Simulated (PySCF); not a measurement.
CH$_{5}$Si (SMILES C[SiH2-]), charge -1, singlet, at the geometry of the source list; DF-B3LYP/aug-cc-pVDZ (PySCF).

Input for PySCF:
```python
from pyscf import gto, scf, dft

mol = gto.M(
    atom='''
C     0.00000000    0.19874800   -0.78725300
Si    0.00000000    0.19874800    1.09291600
H     0.00000000   -0.82101400   -1.17915000
H    -0.88314000    0.70862900   -1.17915000
H     0.88314000    0.70862900   -1.17915000
H    -1.20484400   -0.49686900    1.61589500
H     1.20484400   -0.49686900    1.61589500
''',
    basis='aug-cc-pvdz',
    charge=-1,
    verbose=4,
)

mf = dft.RKS(mol)
mf.xc = 'b3lyp'
mf.diis = False
mf.max_cycle = 100
mf = mf.density_fit(auxbasis='def2-universal-jkfit')
mf.kernel()
```

Output, abridged:

```
PySCF version 2.14.0

[INPUT] verbose = 4
[INPUT] num. atoms = 7
[INPUT] num. electrons = 26
[INPUT] charge = -1
[INPUT] spin (= nelec alpha-beta = 2S) = 0
[INPUT] symmetry False subgroup None
[INPUT] Mole.unit = angstrom
[INPUT] Symbol           X                Y                Z      unit          X                Y                Z       unit  Magmom
[...]
nuclear repulsion = 55.6378959245586
number of shells = 41
number of NR pGTOs = 140
number of NR cGTOs = 95
basis = aug-cc-pvdz
ecp = {}

******** <class 'pyscf.df.df_jk.DFRKS'> ********
method = DFRKS
initial guess = minao
damping factor = 0
level_shift factor = 0
DIIS disabled
SCF conv_tol = 1e-09
SCF conv_tol_grad = None
SCF max_cycles = 100
direct_scf = False
XC library pyscf.dft.libxc version 7.1.2
    S. Lehtola, C. Steigemann, M. J. T. Oliveira, and M. A. L. Marques,  SoftwareX 7, 1–5 (2018)
XC functionals = b3lyp
    P. J. Stephens, F. J. Devlin, C. F. Chabalowski, and M. J. Frisch,  J. Phys. Chem. 98, 11623 (1994)
radial grids:
    Treutler-Ahlrichs [JCP 102, 346 (1995); DOI:10.1063/1.469408] (M4) radial grids

becke partition: Becke, JCP 88, 2547 (1988); DOI:10.1063/1.454033
pruning grids: <function nwchem_prune>
grids dens level: 3
symmetrized grids: False
atomic radii adjust function: <function treutler_atomic_radii_adjust>
small_rho_cutoff = 0
Set gradient conv threshold to 3.16228e-05
Initial guess from minao.
tot grids = 82344
******** <class 'pyscf.df.df.DF'> ********
auxbasis = def2-universal-jkfit
init E= -330.44049783598
[...]
cycle= 1 E= -330.527443088026  delta_E= -0.0869  |g|= 0.424  |ddm|= 3.06
[...]
cycle= 2 E= -330.328604501118  delta_E= 0.199  |g|= 0.751  |ddm|= 22.3
[...]
cycle= 3 E= -330.224080400667  delta_E= 0.105  |g|= 1.05  |ddm|= 22.2
[...]
cycle= 4 E= -329.307720469861  delta_E= 0.916  |g|= 1.62  |ddm|= 60.3
[...]
cycle= 5 E= -329.091155106503  delta_E= 0.217  |g|= 2.16  |ddm|= 60.4
[...]
cycle= 6 E= -325.995923129913  delta_E=  3.1  |g|= 2.61  |ddm|=  253
[...]
cycle= 7 E= -325.176721511769  delta_E= 0.819  |g|= 4.11  |ddm|=  253
[...]
cycle= 8 E= -316.138661335163  delta_E= 9.04  |g|= 2.76  |ddm|=  339
[...]
cycle= 9 E= -314.252015421031  delta_E= 1.89  |g|= 5.71  |ddm|=  339
[...]
cycle= 10 E= -311.396789588408  delta_E= 2.86  |g|= 3.44  |ddm|= 27.4
[...]
cycle= 11 E= -311.456881110485  delta_E= -0.0601  |g|= 5.78  |ddm|= 28.3
[...]
cycle= 12 E= -311.013541255216  delta_E= 0.443  |g|= 3.83  |ddm|= 26.5
[...]
[...]
[...]
cycle= 70 E= -310.958416197022  delta_E= 0.464  |g|= 3.87  |ddm|= 25.6
[...]
cycle= 71 E= -311.422375373811  delta_E= -0.464  |g|= 5.93  |ddm|= 25.6
[...]
cycle= 72 E= -310.958416197019  delta_E= 0.464  |g|= 3.87  |ddm|= 25.6
[...]
cycle= 73 E= -311.422375373814  delta_E= -0.464  |g|= 5.93  |ddm|= 25.6
[...]
cycle= 74 E= -310.95841619702  delta_E= 0.464  |g|= 3.87  |ddm|= 25.6
[...]
cycle= 75 E= -311.422375373813  delta_E= -0.464  |g|= 5.93  |ddm|= 25.6
[...]
cycle= 76 E= -310.958416197019  delta_E= 0.464  |g|= 3.87  |ddm|= 25.6
[...]
cycle= 77 E= -311.422375373809  delta_E= -0.464  |g|= 5.93  |ddm|= 25.6
[...]
cycle= 78 E= -310.958416197021  delta_E= 0.464  |g|= 3.87  |ddm|= 25.6
[...]
cycle= 79 E= -311.422375373811  delta_E= -0.464  |g|= 5.93  |ddm|= 25.6
[...]
cycle= 80 E= -310.95841619702  delta_E= 0.464  |g|= 3.87  |ddm|= 25.6
[...]
cycle= 81 E= -311.422375373811  delta_E= -0.464  |g|= 5.93  |ddm|= 25.6
[...]
cycle= 82 E= -310.95841619702  delta_E= 0.464  |g|= 3.87  |ddm|= 25.6
[...]
cycle= 83 E= -311.422375373812  delta_E= -0.464  |g|= 5.93  |ddm|= 25.6
[...]
cycle= 84 E= -310.958416197022  delta_E= 0.464  |g|= 3.87  |ddm|= 25.6
[...]
cycle= 85 E= -311.422375373813  delta_E= -0.464  |g|= 5.93  |ddm|= 25.6
[...]
cycle= 86 E= -310.958416197024  delta_E= 0.464  |g|= 3.87  |ddm|= 25.6
[...]
cycle= 87 E= -311.422375373811  delta_E= -0.464  |g|= 5.93  |ddm|= 25.6
[...]
cycle= 88 E= -310.958416197022  delta_E= 0.464  |g|= 3.87  |ddm|= 25.6
[...]
cycle= 89 E= -311.422375373813  delta_E= -0.464  |g|= 5.93  |ddm|= 25.6
[...]
cycle= 90 E= -310.95841619702  delta_E= 0.464  |g|= 3.87  |ddm|= 25.6
[...]
cycle= 91 E= -311.422375373811  delta_E= -0.464  |g|= 5.93  |ddm|= 25.6
[...]
cycle= 92 E= -310.958416197023  delta_E= 0.464  |g|= 3.87  |ddm|= 25.6
[...]
cycle= 93 E= -311.422375373813  delta_E= -0.464  |g|= 5.93  |ddm|= 25.6
[...]
cycle= 94 E= -310.958416197022  delta_E= 0.464  |g|= 3.87  |ddm|= 25.6
[...]
cycle= 95 E= -311.422375373813  delta_E= -0.464  |g|= 5.93  |ddm|= 25.6
[...]
cycle= 96 E= -310.958416197021  delta_E= 0.464  |g|= 3.87  |ddm|= 25.6
[...]
cycle= 97 E= -311.42237537381  delta_E= -0.464  |g|= 5.93  |ddm|= 25.6
[...]
cycle= 98 E= -310.95841619702  delta_E= 0.464  |g|= 3.87  |ddm|= 25.6
[...]
cycle= 99 E= -311.422375373813  delta_E= -0.464  |g|= 5.93  |ddm|= 25.6
[...]
cycle= 100 E= -310.958416197018  delta_E= 0.464  |g|= 3.87  |ddm|= 25.6
SCF not converged.
SCF energy = -310.958416197018
```

Convergence was not reached.
